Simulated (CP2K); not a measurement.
**C3HN (cyanoacetylene) at AM1**

Aim: the vertical electron affinity of C3HN (cyanoacetylene) at AM1, from 2 runs. 

Program for the calculation: CP2K 2026.2.

7 further runs of the same task are left out: 3 that didn't finish, 4 set aside as unsound or not needed.

**What was measured.**

NIST CCCBDB quotes, for the gas: dipole moment 3.72 D.

How close the calculation comes is told below.

## 1. The system as given

C3HN: 5 atoms, total charge 0, spin state singlet. SMILES: `C#CC#N`. Geometry: relaxed at PBE0-D4/def2-TZVP.

Bond lengths: C1–C2 1.201 Å, C2–C3 1.369 Å, C3–N4 1.154 Å, C1–H5 1.066 Å. Angles: C1–C2–C3 180.0°, C2–C3–N4 180.0°, C2–C1–H5 179.9°.

## 2. A single-point energy at AM1

File mol.inp:

```
&FORCE_EVAL
   METHOD Quickstep
   &DFT
      &QS
         METHOD AM1
         EPS_DEFAULT 1.0E-10
         &SE
            &COULOMB
               CUTOFF [angstrom] 50
               RC_RANGE [angstrom] 0
            &END
            &EXCHANGE
               CUTOFF [angstrom] 50
               RC_RANGE [angstrom] 0
            &END
         &END
      &END
      ! cluster boundary conditions
      &POISSON
         PERIODIC NONE
         POISSON_SOLVER ANALYTIC
      &END
      ! self-consistent field
      &SCF
         SCF_GUESS ATOMIC
         EPS_SCF 1.0E-07
         MAX_SCF 50
         &OT
            MINIMIZER DIIS
            PRECONDITIONER FULL_ALL
         &END
         &OUTER_SCF
            EPS_SCF 1.0E-07
            MAX_SCF 10
         &END
      &END
      &PRINT
         &MOMENTS
            PERIODIC F
            REFERENCE COM
            MAX_MOMENT 1
         &END
         &MO_CUBES
            NLUMO 3
            NHOMO -1
            WRITE_CUBE F
         &END
         &HIRSHFELD OFF
         &END
      &END
   &END
   &SUBSYS
      ! box in angstrom
      &CELL
         ABC 12.6 16.7 12.6
         PERIODIC NONE
      &END
      &COORD
         C     -0.137800     1.253000     0.148800
         C     -0.000300     0.068900     0.002100
         C      0.157500    -1.280600    -0.165000
         N      0.291100    -2.418400    -0.305600
         H     -0.260600     2.303500     0.278300
      &END
      &TOPOLOGY
         &CENTER_COORDINATES
         &END
      &END
   &END
&END
&GLOBAL
   PROJECT_NAME mol
   RUN_TYPE ENERGY
   PRINT_LEVEL MEDIUM
&END
```

Launch:

```sh
$ OMP_NUM_THREADS=1 cp2k.psmp -i mol.inp -o mol.out
```

Output:

```text
CP2K| version string:                                       CP2K version 2026.2
 CP2K| Input file name                                                   mol.inp

 GLOBAL| Basis set file name                                           BASIS_SET
 GLOBAL| Potential file name                                           POTENTIAL
 GLOBAL| Coordinate file name                                      __STD_INPUT__
 GLOBAL| Method name                                                        CP2K
 GLOBAL| Project name                                                        mol
 GLOBAL| Run type                                                         ENERGY
 GLOBAL| FFT library                                                       FFTW3
 GLOBAL| Diagonalization library                                       ScaLAPACK
 GLOBAL| Global print level                                               MEDIUM
 GLOBAL| Total number of message passing processes                             1
 GLOBAL| Number of threads for this process                                    1
 GLOBAL| CPU model name                                                  UNKNOWN

 CELL| Volume [angstrom^3]:                                          2651.292000
 CELL| Vector a [angstrom]:      12.600     0.000     0.000   |a| =    12.600000
 CELL| Vector b [angstrom]:       0.000    16.700     0.000   |b| =    16.700000
 CELL| Vector c [angstrom]:       0.000     0.000    12.600   |c| =    12.600000
 CELL| Angle (b,c), alpha [degree]:                                    90.000000
 CELL| Angle (a,c), beta  [degree]:                                    90.000000
 CELL| Angle (a,b), gamma [degree]:                                    90.000000
 CELL| Numerically orthorhombic:                                             YES
 CELL| Periodicity                                                          NONE

 GENERATE|  Preliminary Number of Bonds generated:                             0
 GENERATE|  Achieved consistency in connectivity generation.

                                   2008 - 2015

 SEMIEMPIRICAL|                             Coulomb Integral cutoff/taper values
 SEMIEMPIRICAL| Cutoff [a.u.]                                             94.486
 SEMIEMPIRICAL| Taper  [a.u.]                                             94.486
 SEMIEMPIRICAL| Range  [a.u.]                                              0.000

 SEMIEMPIRICAL|                            Exchange Integral cutoff/taper values
 SEMIEMPIRICAL| Cutoff [a.u.]                                             94.486
 SEMIEMPIRICAL| Taper  [a.u.]                                             94.486
 SEMIEMPIRICAL| Range  [a.u.]                                              0.000

 ATOMIC KIND INFORMATION

  1. Atomic kind: C                                     Number of atoms:       3

     Orbital Basis Set                                             Carbon_STO-6G

       Number of orbital shell sets:                                           2
       Number of orbital shells:                                               2
       Number of primitive Cartesian functions:                               12
       Number of Cartesian basis functions:                                    4
       Number of spherical basis functions:                                    4
       Norm type:                                                              2

     AE Potential information for                                         Carbon
       Gaussian exponent of the core charge distribution:               3.373250
       Electronic configuration (s p d ...):                       2   2   0   0

  2. Atomic kind: N                                     Number of atoms:       1

     Orbital Basis Set                                           Nitrogen_STO-6G

       Number of orbital shell sets:                                           2
       Number of orbital shells:                                               2
       Number of primitive Cartesian functions:                               12
       Number of Cartesian basis functions:                                    4
       Number of spherical basis functions:                                    4
       Norm type:                                                              2

     AE Potential information for                                       Nitrogen
       Gaussian exponent of the core charge distribution:               3.555556
       Electronic configuration (s p d ...):                       2   3   0   0

  3. Atomic kind: H                                     Number of atoms:       1

     Orbital Basis Set                                           Hydrogen_STO-6G

       Number of orbital shell sets:                                           1
       Number of orbital shells:                                               1
       Number of primitive Cartesian functions:                                6
       Number of Cartesian basis functions:                                    1
       Number of spherical basis functions:                                    1
       Norm type:                                                              2

     AE Potential information for                                       Hydrogen
       Gaussian exponent of the core charge distribution:              12.500000
       Electronic configuration (s p d ...):                       1   0   0   0

 MOLECULE KIND INFORMATION

 All atoms are their own molecule, skipping detailed information

 TOTAL NUMBERS AND MAXIMUM NUMBERS

  Total number of            - Atomic kinds:                                   3
                             - Atoms:                                          5
                             - Shell sets:                                     9
                             - Shells:                                         9
                             - Primitive Cartesian functions:                 54
                             - Cartesian basis functions:                     17
                             - Spherical basis functions:                     17

  Maximum angular momentum of the orbital basis functions:                     1

 MODULE QUICKSTEP: ATOMIC COORDINATES IN ANGSTROM

   Atom Kind Element         X             Y             Z       Z(eff)     Mass
      1    1 C     6      6.146950      9.660450      6.462450   4.0000  12.0107
      2    1 C     6      6.284450      8.476350      6.315750   4.0000  12.0107
      3    1 C     6      6.442250      7.126850      6.148650   4.0000  12.0107
      4    2 N     7      6.575850      5.989050      6.008050   5.0000  14.0067
      5    3 H     1      6.024150     10.710950      6.591950   1.0000   1.0079

 SCF PARAMETERS         Density guess:                                    ATOMIC
                        --------------------------------------------------------
                        max_scf:                                              50
                        max_scf_history:                                       0
                        max_diis:                                              4
                        --------------------------------------------------------
                        eps_scf:                                        1.00E-07
                        eps_scf_history:                                0.00E+00
                        eps_diis:                                       0.00E+00
                        eps_eigval:                                     1.00E-05
                        --------------------------------------------------------
                        level_shift [a.u.]:                             0.000000
                        --------------------------------------------------------
                        Outer loop SCF in use
                        No variables optimised in outer loop
                        eps_scf                                         1.00E-07
                        max_scf                                               10
                        No outer loop optimization
                        step_size                                       5.00E-01

 PW_GRID| Information for grid number                                          1
 PW_GRID| Cutoff [a.u.]                                                      1.0
 PW_GRID| spherical cutoff:                                                   NO
 PW_GRID|   Bounds   1             -6       5                Points:          12
 PW_GRID|   Bounds   2             -7       7                Points:          15
 PW_GRID|   Bounds   3             -6       5                Points:          12
 PW_GRID| Volume element (a.u.^3)   8.283         Volume (a.u.^3)     17891.8055
 PW_GRID| Grid span                                                    FULLSPACE

 POISSON| Solver                                                        ANALYTIC
 POISSON| Periodicity                                                       NONE

 Extrapolation method: initial_guess

 Number of electrons:                                                         18
 Number of occupied orbitals:                                                  9
 Number of molecular orbitals:                                                 9

 Number of orbital functions:                                                 17
 Number of independent orbital functions:                                     17

 SCF WAVEFUNCTION OPTIMIZATION

  ----------------------------------- OT ---------------------------------------
  Minimizer      : DIIS                : direct inversion
                                         in the iterative subspace
                                         using   7 DIIS vectors
                                         safer DIIS on
  Preconditioner : FULL_ALL            : diagonalization, state selective
  Precond_solver : DEFAULT
  stepsize       :    0.15000000                  energy_gap     :    0.08000000
  eps_taylor     :   0.10000E-15                  max_taylor     :             4
  ----------------------------------- OT ---------------------------------------

  Step     Update method      Time    Convergence         Total energy    Change
  ------------------------------------------------------------------------------
     1 OT DIIS     0.15E+00    0.0     0.55902660       -18.0332437501 -1.80E+01
     2 OT DIIS     0.15E+00    0.0     0.38595891       -18.9606115383 -9.27E-01
     3 OT DIIS     0.15E+00    0.0     0.17333096       -21.2867121853 -2.33E+00
     4 OT DIIS     0.15E+00    0.0     0.36000719       -21.2874781809 -7.66E-04
     5 OT DIIS     0.15E+00    0.0     0.38975028       -21.2489377924  3.85E-02
     6 OT DIIS     0.15E+00    0.0     0.07362948       -21.5888592471 -3.40E-01
     7 OT DIIS     0.15E+00    0.0     0.24807523       -21.5469429057  4.19E-02
     8 OT DIIS     0.15E+00    0.0     0.24539344       -21.5518249063 -4.88E-03
     9 OT SD       0.15E+00    0.0     0.05517689       -21.6210879136 -6.93E-02
    10 OT SD       0.15E+00    0.0     0.08638700       -21.6801820494 -5.91E-02
[... 36 lines of this table left out ...]
    47 OT DIIS     0.15E+00    0.0     0.03544646       -21.8093916865 -6.29E-03
    48 OT DIIS     0.15E+00    0.0     0.03374736       -21.8316329909 -2.22E-02
    49 OT DIIS     0.15E+00    0.0     0.10370912       -21.8230799033  8.55E-03
    50 OT DIIS     0.15E+00    0.0     0.02964793       -21.8471289817 -2.40E-02

  Leaving inner SCF loop after reaching    50 steps.

  Core-core repulsion energy [eV]:                            831.35312602707268
  Core Hamiltonian energy [eV]:                              -936.54073326223102
  Two-electron integral energy [eV]:                         -978.60601129922031
  Electronic energy [eV]:                                   -1425.84373891184123

  Total energy [eV]:                                         -594.49061288476844

  Atomic reference energy [eV]:                               605.64252532990110
  Heat of formation [kcal/mol]:                               257.16923073360186

  outer SCF iter =    1 RMS gradient =   0.30E-01 energy =        -21.8471289817

  ----------------------------------- OT ---------------------------------------
  Minimizer      : DIIS                : direct inversion
                                         in the iterative subspace
                                         using   7 DIIS vectors
                                         safer DIIS on
  Preconditioner : FULL_ALL            : diagonalization, state selective
  Precond_solver : DEFAULT
  stepsize       :    0.15000000                  energy_gap     :    0.08000000
  eps_taylor     :   0.10000E-15                  max_taylor     :             4
  ----------------------------------- OT ---------------------------------------

  Step     Update method      Time    Convergence         Total energy    Change
  ------------------------------------------------------------------------------
     1 OT DIIS     0.15E+00    0.0     0.09270941       -21.8580278779 -1.09E-02
     2 OT DIIS     0.15E+00    0.0     0.06074130       -22.0224212022 -1.64E-01
     3 OT DIIS     0.15E+00    0.0     0.02779838       -22.1065105755 -8.41E-02
     4 OT DIIS     0.15E+00    0.0     0.01044563       -22.1162196876 -9.71E-03
     5 OT DIIS     0.15E+00    0.0     0.00336061       -22.1195069508 -3.29E-03
     6 OT DIIS     0.15E+00    0.0     0.00189326       -22.1198287415 -3.22E-04
     7 OT DIIS     0.15E+00    0.0     0.00049182       -22.1199096174 -8.09E-05
     8 OT DIIS     0.15E+00    0.0     0.00019601       -22.1199178716 -8.25E-06
     9 OT DIIS     0.15E+00    0.0     0.00008208       -22.1199187403 -8.69E-07
    10 OT DIIS     0.15E+00    0.0     0.00002589       -22.1199189395 -1.99E-07
    11 OT DIIS     0.15E+00    0.0     0.00000615       -22.1199189645 -2.50E-08
    12 OT DIIS     0.15E+00    0.0     0.00000367       -22.1199189654 -9.22E-10
    13 OT DIIS     0.15E+00    0.0     0.00000101       -22.1199189659 -4.61E-10
    14 OT DIIS     0.15E+00    0.0     0.00000030       -22.1199189659 -3.39E-11
    15 OT DIIS     0.15E+00    0.0     0.00000015       -22.1199189659 -1.88E-12
    16 OT DIIS     0.15E+00    0.0     0.00000004       -22.1199189659 -3.41E-13

  *** SCF run converged in    16 steps ***

  Core-core repulsion energy [eV]:                            831.35312602707268
  Core Hamiltonian energy [eV]:                              -943.76388206214858
  Two-electron integral energy [eV]:                         -979.00569964380622
  Electronic energy [eV]:                                   -1433.26673188405175

  Total energy [eV]:                                         -601.91360585697907

  Atomic reference energy [eV]:                               605.64252532990110
  Heat of formation [kcal/mol]:                                85.99093267966586

  outer SCF iter =    2 RMS gradient =   0.39E-07 energy =        -22.1199189659
  outer SCF loop converged in   2 iterations or   66 steps

 POPULATION ANALYSIS

  # Atom   Element   Kind        Atomic population                    Net charge
       1      C         1                 4.105604                     -0.105604
       2      C         1                 4.105696                     -0.105696
       3      C         1                 4.017368                     -0.017368
       4      N         2                 5.010540                     -0.010540
       5      H         3                 0.760792                      0.239208
 # Total charge                          18.000000                     -0.000000

 SE_DIPOLE| Dipole type                                             non-periodic
 SE_DIPOLE| Moment [a.u.]           0.13811128      -1.18127475      -0.14595920
 SE_DIPOLE| Moment [Debye]          0.35104382      -3.00250063      -0.37099125
 SE_DIPOLE| Derivative [a.u.]       0.00000000       0.00000000       0.00000000

 *** WARNING in qs_scf_post_se.F:140 :: Printing of MO cube files not ***
 *** implemented for Semi-Empirical method.                           ***

 ENERGY| Total FORCE_EVAL ( QS ) energy [hartree]            -22.119918965898322

 MEMORY| Estimated peak process memory [MiB]                                 139

 -------------------------------------------------------------------------------
 ----                             MULTIGRID INFO                            ----
 -------------------------------------------------------------------------------
 total grid count     :           930              cutoff [a.u.]            1.00

 -------------------------------------------------------------------------------
 -                                                                             -
 -                                T I M I N G                                  -
 -                                                                             -
 -------------------------------------------------------------------------------
 SUBROUTINE                       CALLS  ASD         SELF TIME        TOTAL TIME
                                MAXIMUM       AVERAGE  MAXIMUM  AVERAGE  MAXIMUM
 CP2K                                 1  1.0    0.003    0.003    0.558    0.558
 qs_energies                          1  2.0    0.000    0.000    0.550    0.550
 scf_env_do_scf                       1  3.0    0.000    0.000    0.548    0.548
 scf_env_do_scf_inner_loop           66  4.0    0.004    0.004    0.537    0.537
 qs_scf_new_mos                      66  5.0    0.000    0.000    0.492    0.492
 qs_scf_loop_do_ot                   66  6.0    0.000    0.000    0.491    0.491
 ot_scf_mini                         66  7.0    0.001    0.001    0.470    0.470
 dbcsr_multiply_generic            1462 10.3    0.027    0.027    0.424    0.424
 ot_mini                             66  8.0    0.000    0.000    0.323    0.323
 qs_ot_get_derivative                66  9.0    0.000    0.000    0.253    0.253
 qs_ot_get_derivative_diag           64 10.0    0.001    0.001    0.192    0.192
 make_m2s                          2924 11.3    0.012    0.012    0.170    0.170
 multiply_cannon                   1462 11.3    0.076    0.076    0.123    0.123
 qs_ot_get_p                         68  7.9    0.000    0.000    0.108    0.108
 make_images                       2924 12.3    0.034    0.034    0.091    0.091
 -------------------------------------------------------------------------------

 -------------------------------------------------------------------------------
```

Wall time 0.81 s (1 thread of Arm Neoverse V1, shared host).

(Continued in part 2 of 2.)
